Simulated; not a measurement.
**NH₃ (triplet): wave-function methods side by side at distance H1–H2 along a hydrogen transfer = 0.820 Å, 6-31G**

Aim: climb from Hartree-Fock through coupled cluster and multireference methods for NH₃ (triplet) at one geometry and basis, and see what each rung misses.

Method: 6-31G, core rule «outside noble gas», up to 1 orbitals frozen; program: unnamed code, Gaussian basis.

The runs, in order: UHF; CCSD(T) on ROHF; CCSD(T) on UHF; BCCD(T) on ROHF; CISD; CCSDT(Q) on ROHF; CCSDT(Q) on UHF; CISDTQ; CCSDTQ on ROHF; CCSDTQ on UHF; CASSCF and MRCISD+Q, 4 electrons in 4 orbitals; CASSCF and NEVPT2, 4 electrons in 4 orbitals; CASSCF and MRCISD+Q, 8 electrons in 7 orbitals; CASSCF and NEVPT2, 8 electrons in 7 orbitals; Full CI.

6 further runs of the same task are left out: 6 that didn't finish.

**1. What is computed**

The geometry derives from fragments relaxed apart (PBE0/def2-TZVP) and kept rigid, so it is no stationary point. A hydrogen atom is moved between rigid fragments.

4 atoms, charge 0, spin multiplicity 3.

Atoms are counted from 1 here; the program's logs count them from 0.

Bond lengths: H1–H2 0.820 Å, N3–H4 1.040 Å.

Geometry (Å):

| atom | x (Å) | y (Å) | z (Å) |
| --- | --- | --- | --- |
| H1 | -2.1019 | 0.0594 | 0.0000 |
| H2 | -1.2819 | 0.0594 | 0.0000 |
| N3 | 0.2091 | 0.0594 | 0.0000 |
| H4 | 0.4782 | -0.9448 | 0.0000 |

In the tables R marks a restricted open-shell determinant and U an unrestricted one; 'valence' is the active space of 8 electrons in 7 orbitals; 'pair' is the active space of 4 electrons in 4 orbitals; energies count from the table's Hartree-Fock row.

**2. UHF**

in.yaml

```yaml
crystal:
  periodic: [false, false, false]
  atoms:
    - {symbol: H, position_ang: [-2.101907, 0.059434, 0.000000]}
    - {symbol: H, position_ang: [-1.281907, 0.059434, 0.000000]}
    - {symbol: N, position_ang: [0.209093, 0.059434, 0.000000]}
    - {symbol: H, position_ang: [0.478175, -0.944792, 0.000000]}
basis:
  gaussian: {orbitals: 6-31G}
magnetization: {spin_polarized: true, initial_magnetization: 2}
hamiltonian: {xc: hf}
output: {orbitals: {seedname: orbitals}}
```

Command:

```
> dft run in.yaml --threads 1 --pin off --events-out ev --progress --plain --max-ram 2393MiB
```

The log of the run:

```text
Functional definition: HF
  name "HF"
  cite "Fock, Z. Phys. 61, 126 (1930) doi:10.1007/BF01340294"
  parent pbe
  exchange = exact_x
  correlation = 0
228 factors; integrals over basis functions are off by at most 1.0e-3 eV
mean field evaluation 1: about -1524.0700 eV, gradient 8.7e0 eV
mean field evaluation 2: about -1524.0696 eV, gradient 8.6e0 eV
mean field evaluation 4: about -1524.8164 eV, gradient 1.2e0 eV
mean field evaluation 8: about -1524.8410 eV, gradient 2.5e-3 eV
mean field -1524.84100533 eV, -56.0368733714 hartree, gradient 2.1e-5 eV, S^2 2.025593; 0 other end points of the search recorded, 0 dependent functions left out
reference -1524.84100533 eV, -56.0368733714 hartree; 6, 4 occupied and 9, 11 virtual orbitals, 228 factors
Total energy: -1524.84100533 eV, -56.0368733714 hartree
```

Run time: 0.12 s. Hardware: 1 thread of Intel Xeon Platinum 8259CL at 2.50GHz, shared host.

From the report: ⟨S²⟩ of the determinant 2.026 (pure triplet: 2.00).

**3. CCSD(T) on ROHF**

in.yaml, as its differences from that of step 2:

```diff
@@ -9,4 +9,3 @@
   gaussian: {orbitals: 6-31G}
-magnetization: {spin_polarized: true, initial_magnetization: 2}
-hamiltonian: {xc: hf}
-output: {orbitals: {seedname: orbitals}}
+magnetization: {spin_polarized: false, initial_magnetization: 2}
+correlation: {method: ccsd_t, electrons: outside_noble_gas}
```

The command is unchanged.

The log of the run, cut to the lines that bear on the results:

```text
Functional definition: HF
  name "HF"
  cite "Fock, Z. Phys. 61, 126 (1930) doi:10.1007/BF01340294"
  parent pbe
[...]
228 factors; integrals over basis functions are off by at most 1.0e-3 eV
[...]
mean field -1524.65001233 eV, -56.0298545083 hartree, gradient 8.4e-6 eV, S^2 2.000000; 0 other end points of the search recorded, 0 dependent functions left out
[...]
1 core orbitals not correlated: weight in the atoms' cores, before any rotation towards them, 1.000 or more for the frozen orbitals, at most 0.000 for the correlated occupied ones
reference -1524.65001233 eV, -56.0298545083 hartree; 5, 3 occupied and 9, 11 virtual orbitals, 228 factors
second order -2.16982561 eV of doubles, -0.09122679 eV of singles
cycle   1  -2.65451344 eV  change   -3.9e-1 eV  update   5.1e-2
[...]
cycle  11  -2.87789242 eV  change    1.9e-7 eV  update   8.2e-6
perturbative correction -0.02570116 eV, -0.0009445001 hartree
Total energy: -1527.55360591 eV, -56.1365596041 hartree
```

Run time: 0.54 s. Hardware: 1 thread of Intel Xeon Platinum 8259CL at 2.50GHz, shared host.

From the report: correlation -2.9036 eV; T1 0.028; largest double amplitude 0.06.

**4. CCSD(T) on UHF**

in.yaml, as its differences from that of step 3:

```diff
@@ -9,3 +9,3 @@
   gaussian: {orbitals: 6-31G}
-magnetization: {spin_polarized: false, initial_magnetization: 2}
+magnetization: {spin_polarized: true, initial_magnetization: 2}
 correlation: {method: ccsd_t, electrons: outside_noble_gas}
```

Same command.

The log of the run, cut to the lines that bear on the results:

```text
Functional definition: HF
  name "HF"
  cite "Fock, Z. Phys. 61, 126 (1930) doi:10.1007/BF01340294"
  parent pbe
[...]
228 factors; integrals over basis functions are off by at most 1.0e-3 eV
[...]
mean field -1524.84100533 eV, -56.0368733714 hartree, gradient 4.0e-6 eV, S^2 2.025593; 0 other end points of the search recorded, 0 dependent functions left out
1 core orbitals not correlated: weight in the atoms' cores, before any rotation towards them, 1.000 or more for the frozen orbitals, at most 0.000 for the correlated occupied ones
reference -1524.84100533 eV, -56.0368733714 hartree; 5, 3 occupied and 9, 11 virtual orbitals, 228 factors
second order -2.11864199 eV of doubles, -0.00000000 eV of singles
cycle   1  -2.48012644 eV  change   -3.6e-1 eV  update   4.7e-2
[...]
cycle  11  -2.68868710 eV  change   -2.7e-6 eV  update   8.5e-6
perturbative correction -0.02456127 eV, -0.0009026102 hartree
Total energy: -1527.55425370 eV, -56.1365834102 hartree
```

It took 0.33 s on 1 thread of Intel Xeon Platinum 8259CL at 2.50GHz, shared host.

From the report: ⟨S²⟩ of the determinant 2.026 (pure triplet: 2.00); correlation -2.7132 eV; T1 0.015; largest double amplitude 0.06.

**5. BCCD(T) on ROHF**

in.yaml, as its differences from that of step 4:

```diff
@@ -9,3 +9,3 @@
   gaussian: {orbitals: 6-31G}
-magnetization: {spin_polarized: true, initial_magnetization: 2}
-correlation: {method: ccsd_t, electrons: outside_noble_gas}
+magnetization: {spin_polarized: false, initial_magnetization: 2}
+correlation: {method: bccd_t, electrons: outside_noble_gas}
```

The command is unchanged.

The log of the run, cut to the lines that bear on the results:

```text
Functional definition: HF
  name "HF"
  cite "Fock, Z. Phys. 61, 126 (1930) doi:10.1007/BF01340294"
  parent pbe
[...]
228 factors; integrals over basis functions are off by at most 1.0e-3 eV
[...]
mean field -1524.65001233 eV, -56.0298545083 hartree, gradient 8.4e-6 eV, S^2 2.000000; 0 other end points of the search recorded, 0 dependent functions left out
[...]
1 core orbitals not correlated: weight in the atoms' cores, before any rotation towards them, 1.000 or more for the frozen orbitals, at most 0.000 for the correlated occupied ones
reference -1524.65001233 eV, -56.0298545083 hartree; 5, 3 occupied and 9, 11 virtual orbitals, 228 factors
second order -2.16982561 eV of doubles, -0.09122679 eV of singles
cycle   1  -2.68314216 eV  change   -4.2e-1 eV  update   5.2e-2
[...]
cycle  11  -2.87470760 eV  change    2.5e-6 eV  update   8.0e-6
perturbative correction -0.02826357 eV, -0.0010386669 hartree
Total energy: -1527.55298350 eV, -56.1365367309 hartree
```

It took 0.45 s on 1 thread of Intel Xeon Platinum 8259CL at 2.50GHz, shared host.

From the report: correlation -2.9030 eV; largest double amplitude 0.05.

**6. CISD**

in.yaml, as its differences from that of step 5:

```diff
@@ -10,2 +10,2 @@
 magnetization: {spin_polarized: false, initial_magnetization: 2}
-correlation: {method: bccd_t, electrons: outside_noble_gas}
+correlation: {active_space: {ras: {orbitals: [3, 2, 9], electrons: 8, max_holes: 2, max_particles: 2}, fixed_orbitals: true}}
```

Same command.

The log of the run:

```text
Functional definition: HF
  name "HF"
  cite "Fock, Z. Phys. 61, 126 (1930) doi:10.1007/BF01340294"
  parent pbe
  exchange = exact_x
  correlation = 0
228 factors; integrals over basis functions are off by at most 1.0e-3 eV
mean field evaluation 1: about -1523.7730 eV, gradient 1.0e1 eV
mean field evaluation 2: about -1523.7721 eV, gradient 1.0e1 eV
mean field evaluation 4: about -1524.6272 eV, gradient 1.6e0 eV
mean field evaluation 8: about -1524.6500 eV, gradient 1.1e-3 eV
mean field -1524.65001233 eV, -56.0298545083 hartree, gradient 8.4e-6 eV, S^2 2.000000; 0 other end points of the search recorded, 0 dependent functions left out
reference -1524.65001233 eV, -56.0298545083 hartree; 6, 4 occupied and 9, 11 virtual orbitals, 228 factors
state -1527.42698504 eV, -56.1319063732 hartree
Total energy: -1527.42698504 eV, -56.1319063732 hartree
```

Wall time 0.45 s (1 thread of Intel Xeon Platinum 8259CL at 2.50GHz, shared host).

From the report: 3,900 determinants.

**7. CCSDT(Q) on ROHF**

in.yaml, as its differences from that of step 6:

```diff
@@ -10,2 +10,2 @@
 magnetization: {spin_polarized: false, initial_magnetization: 2}
-correlation: {active_space: {ras: {orbitals: [3, 2, 9], electrons: 8, max_holes: 2, max_particles: 2}, fixed_orbitals: true}}
+correlation: {method: ccsdt_q, electrons: outside_noble_gas}
```

Same command.

The log of the run, cut to the lines that bear on the results:

```text
Functional definition: HF
  name "HF"
  cite "Fock, Z. Phys. 61, 126 (1930) doi:10.1007/BF01340294"
  parent pbe
[...]
336 factors; integrals over basis functions are off by at most 4.7e-8 eV
[...]
mean field -1524.65001395 eV, -56.0298545677 hartree, gradient 8.4e-6 eV, S^2 2.000000; 0 other end points of the search recorded, 0 dependent functions left out
[...]
1 core orbitals not correlated: weight in the atoms' cores, before any rotation towards them, 1.000 or more for the frozen orbitals, at most 0.000 for the correlated occupied ones
reference -1524.65001395 eV, -56.0298545677 hartree; 5, 3 occupied and 9, 11 virtual orbitals, 336 factors
second order -2.16986484 eV of doubles, -0.09122507 eV of singles
cycle   1  -2.65452926 eV  change   -3.9e-1 eV  update   5.3e-2
[...]
cycle  15  -2.90966773 eV  change    5.8e-7 eV  update   6.6e-7
perturbative correction -0.00311256 eV, -0.0001143844 hartree
Total energy: -1527.56279423 eV, -56.1368972688 hartree
```

Wall time 2.2 s (1 thread of Intel Xeon Platinum 8259CL at 2.50GHz, shared host).

From the report: correlation -2.9128 eV; T1 0.028; largest double amplitude 0.06.

**8. CCSDT(Q) on UHF**

in.yaml, as its differences from that of step 7:

```diff
@@ -9,3 +9,3 @@
   gaussian: {orbitals: 6-31G}
-magnetization: {spin_polarized: false, initial_magnetization: 2}
+magnetization: {spin_polarized: true, initial_magnetization: 2}
 correlation: {method: ccsdt_q, electrons: outside_noble_gas}
```

The command is unchanged.

The log of the run, cut to the lines that bear on the results:

```text
Functional definition: HF
  name "HF"
  cite "Fock, Z. Phys. 61, 126 (1930) doi:10.1007/BF01340294"
  parent pbe
[...]
336 factors; integrals over basis functions are off by at most 4.7e-8 eV
[...]
mean field -1524.84100100 eV, -56.0368732124 hartree, gradient 4.0e-6 eV, S^2 2.025592; 0 other end points of the search recorded, 0 dependent functions left out
1 core orbitals not correlated: weight in the atoms' cores, before any rotation towards them, 1.000 or more for the frozen orbitals, at most 0.000 for the correlated occupied ones
reference -1524.84100100 eV, -56.0368732124 hartree; 5, 3 occupied and 9, 11 virtual orbitals, 336 factors
second order -2.11868041 eV of doubles, -0.00000000 eV of singles
cycle   1  -2.48014577 eV  change   -3.6e-1 eV  update   4.8e-2
[...]
cycle  16  -2.71957517 eV  change    2.9e-7 eV  update   4.1e-7
perturbative correction -0.00311520 eV, -0.0001144815 hartree
Total energy: -1527.56369137 eV, -56.1369302380 hartree
```

Run time: 1.9 s. Hardware: 1 thread of Intel Xeon Platinum 8259CL at 2.50GHz, shared host.

From the report: ⟨S²⟩ of the determinant 2.026 (pure triplet: 2.00); correlation -2.7227 eV; T1 0.015; largest double amplitude 0.06.

**9. CISDTQ**

in.yaml, as its differences from that of step 8:

```diff
@@ -9,3 +9,3 @@
   gaussian: {orbitals: 6-31G}
-magnetization: {spin_polarized: true, initial_magnetization: 2}
-correlation: {method: ccsdt_q, electrons: outside_noble_gas}
+magnetization: {spin_polarized: false, initial_magnetization: 2}
+correlation: {active_space: {ras: {orbitals: [3, 2, 9], electrons: 8, max_holes: 4, max_particles: 4}, fixed_orbitals: true}}
```

Launched as before.

The log of the run:

```text
Functional definition: HF
  name "HF"
  cite "Fock, Z. Phys. 61, 126 (1930) doi:10.1007/BF01340294"
  parent pbe
  exchange = exact_x
  correlation = 0
228 factors; integrals over basis functions are off by at most 1.0e-3 eV
mean field evaluation 1: about -1523.7730 eV, gradient 1.0e1 eV
mean field evaluation 2: about -1523.7721 eV, gradient 1.0e1 eV
mean field evaluation 4: about -1524.6272 eV, gradient 1.6e0 eV
mean field evaluation 8: about -1524.6500 eV, gradient 1.1e-3 eV
mean field -1524.65001233 eV, -56.0298545083 hartree, gradient 8.4e-6 eV, S^2 2.000000; 0 other end points of the search recorded, 0 dependent functions left out
reference -1524.65001233 eV, -56.0298545083 hartree; 6, 4 occupied and 9, 11 virtual orbitals, 228 factors
state -1527.56099207 eV, -56.1368310405 hartree
Total energy: -1527.56099207 eV, -56.1368310405 hartree
```

Wall time 1.2 s (1 thread of Intel Xeon Platinum 8259CL at 2.50GHz, shared host).

From the report: 131,936 determinants.

**10. CCSDTQ on ROHF**

in.yaml, as its differences from that of step 9:

```diff
@@ -10,2 +10,2 @@
 magnetization: {spin_polarized: false, initial_magnetization: 2}
-correlation: {active_space: {ras: {orbitals: [3, 2, 9], electrons: 8, max_holes: 4, max_particles: 4}, fixed_orbitals: true}}
+correlation: {method: ccsdtq, electrons: outside_noble_gas}
```

The command is unchanged.

The log of the run, cut to the lines that bear on the results:

```text
Functional definition: HF
  name "HF"
  cite "Fock, Z. Phys. 61, 126 (1930) doi:10.1007/BF01340294"
  parent pbe
[...]
336 factors; integrals over basis functions are off by at most 4.7e-8 eV
[...]
mean field -1524.65001395 eV, -56.0298545677 hartree, gradient 8.4e-6 eV, S^2 2.000000; 0 other end points of the search recorded, 0 dependent functions left out
[...]
1 core orbitals not correlated: weight in the atoms' cores, before any rotation towards them, 1.000 or more for the frozen orbitals, at most 0.000 for the correlated occupied ones
reference -1524.65001395 eV, -56.0298545677 hartree; 5, 3 occupied and 9, 11 virtual orbitals, 336 factors
second order -2.16986484 eV of doubles, -0.09122507 eV of singles
cycle   1  -2.65452916 eV  change   -3.9e-1 eV  update   5.3e-2
[...]
cycle  16  -2.91321142 eV  change    4.1e-7 eV  update   4.5e-7
Total energy: -1527.56322537 eV, -56.1369131127 hartree
```

Wall time 17 s (1 thread of Intel Xeon Platinum 8259CL at 2.50GHz, shared host).

From the report: correlation -2.9132 eV; T1 0.028; largest double amplitude 0.06.

**11. CCSDTQ on UHF**

in.yaml, as its differences from that of step 10:

```diff
@@ -9,3 +9,3 @@
   gaussian: {orbitals: 6-31G}
-magnetization: {spin_polarized: false, initial_magnetization: 2}
+magnetization: {spin_polarized: true, initial_magnetization: 2}
 correlation: {method: ccsdtq, electrons: outside_noble_gas}
```

Same command.

The log of the run, cut to the lines that bear on the results:

```text
Functional definition: HF
  name "HF"
  cite "Fock, Z. Phys. 61, 126 (1930) doi:10.1007/BF01340294"
  parent pbe
[...]
336 factors; integrals over basis functions are off by at most 4.7e-8 eV
[...]
mean field -1524.84100100 eV, -56.0368732124 hartree, gradient 4.0e-6 eV, S^2 2.025592; 0 other end points of the search recorded, 0 dependent functions left out
1 core orbitals not correlated: weight in the atoms' cores, before any rotation towards them, 1.000 or more for the frozen orbitals, at most 0.000 for the correlated occupied ones
reference -1524.84100100 eV, -56.0368732124 hartree; 5, 3 occupied and 9, 11 virtual orbitals, 336 factors
second order -2.11868041 eV of doubles, -0.00000000 eV of singles
cycle   1  -2.48014573 eV  change   -3.6e-1 eV  update   4.8e-2
[...]
cycle  17  -2.72310955 eV  change    1.9e-7 eV  update   2.8e-7
Total energy: -1527.56411055 eV, -56.1369456427 hartree
```

Wall time 18 s (1 thread of Intel Xeon Platinum 8259CL at 2.50GHz, shared host).

From the report: ⟨S²⟩ of the determinant 2.026 (pure triplet: 2.00); correlation -2.7231 eV; T1 0.015; largest double amplitude 0.06.

**12. CASSCF and MRCISD+Q, 4 electrons in 4 orbitals**

in.yaml, as its differences from that of step 11:

```diff
@@ -9,3 +9,3 @@
   gaussian: {orbitals: 6-31G}
-magnetization: {spin_polarized: true, initial_magnetization: 2}
-correlation: {method: ccsdtq, electrons: outside_noble_gas}
+magnetization: {spin_polarized: false, initial_magnetization: 2}
+correlation: {method: fic_mrcisd_q, electrons: outside_noble_gas, active_space: {window: {electrons: 4, orbitals: 4}}}
```

Same command.

The log of the run, cut to the lines that bear on the results:

```text
Functional definition: HF
  name "HF"
  cite "Fock, Z. Phys. 61, 126 (1930) doi:10.1007/BF01340294"
  parent pbe
[...]
228 factors; integrals over basis functions are off by at most 1.0e-3 eV
[...]
mean field -1524.65001233 eV, -56.0298545083 hartree, gradient 8.4e-6 eV, S^2 2.000000; 0 other end points of the search recorded, 0 dependent functions left out
reference -1524.65001233 eV, -56.0298545083 hartree; 6, 4 occupied and 9, 11 virtual orbitals, 228 factors
state -1525.31337633 eV, -56.0542326855 hartree
contracted CI cycle   1: correlation 0.00000000 eV, 0.0000000000 hartree, residual 1.17e1 eV
contracted CI cycle   2: correlation -2.00963555 eV, -0.0738527443 hartree, residual 2.64e0 eV
contracted CI cycle   3: correlation -2.13588437 eV, -0.0784923028 hartree, residual 8.43e-1 eV
contracted CI cycle   4: correlation -2.15083187 eV, -0.0790416134 hartree, residual 3.15e-1 eV
contracted CI cycle   5: correlation -2.15364065 eV, -0.0791448342 hartree, residual 1.49e-1 eV
contracted CI cycle   6: correlation -2.15415596 eV, -0.0791637715 hartree, residual 5.40e-2 eV
contracted CI cycle   7: correlation -2.15420858 eV, -0.0791657050 hartree, residual 1.92e-2 eV
contracted CI cycle   8: correlation -2.15421506 eV, -0.0791659434 hartree, residual 7.39e-3 eV
contracted CI cycle   9: correlation -2.15421618 eV, -0.0791659845 hartree, residual 2.96e-3 eV
contracted CI cycle  10: correlation -2.15421635 eV, -0.0791659905 hartree, residual 1.06e-3 eV
state -1525.31337633 eV, -56.0542326855 hartree; corrected -1527.56548849 eV, -56.1369962810 hartree
Total energy: -1527.56548849 eV, -56.1369962810 hartree
```

It took 0.54 s on 1 thread of Intel Xeon Platinum 8259CL at 2.50GHz, shared host.

From the report: 18 determinants; active occupations 1.97, 1.00, 1.00, 0.03.

**13. CASSCF and NEVPT2, 4 electrons in 4 orbitals**

in.yaml, as its differences from that of step 12:

```diff
@@ -10,2 +10,2 @@
 magnetization: {spin_polarized: false, initial_magnetization: 2}
-correlation: {method: fic_mrcisd_q, electrons: outside_noble_gas, active_space: {window: {electrons: 4, orbitals: 4}}}
+correlation: {method: sc_nevpt2, electrons: outside_noble_gas, active_space: {window: {electrons: 4, orbitals: 4}}}
```

Launched as before.

The log of the run:

```text
Functional definition: HF
  name "HF"
  cite "Fock, Z. Phys. 61, 126 (1930) doi:10.1007/BF01340294"
  parent pbe
  exchange = exact_x
  correlation = 0
228 factors; integrals over basis functions are off by at most 1.0e-3 eV
mean field evaluation 1: about -1523.7730 eV, gradient 1.0e1 eV
mean field evaluation 2: about -1523.7721 eV, gradient 1.0e1 eV
mean field evaluation 4: about -1524.6272 eV, gradient 1.6e0 eV
mean field evaluation 8: about -1524.6500 eV, gradient 1.1e-3 eV
mean field -1524.65001233 eV, -56.0298545083 hartree, gradient 8.4e-6 eV, S^2 2.000000; 0 other end points of the search recorded, 0 dependent functions left out
reference -1524.65001233 eV, -56.0298545083 hartree; 6, 4 occupied and 9, 11 virtual orbitals, 228 factors
state -1525.31337633 eV, -56.0542326855 hartree
state -1525.31337633 eV, -56.0542326855 hartree; corrected -1527.01914130 eV, -56.1169183919 hartree
Total energy: -1527.01914130 eV, -56.1169183919 hartree
```

Wall time 0.18 s (1 thread of Intel Xeon Platinum 8259CL at 2.50GHz, shared host).

From the report: 18 determinants; active occupations 1.97, 1.00, 1.00, 0.03.

(Part 1 of 2 ends here.)
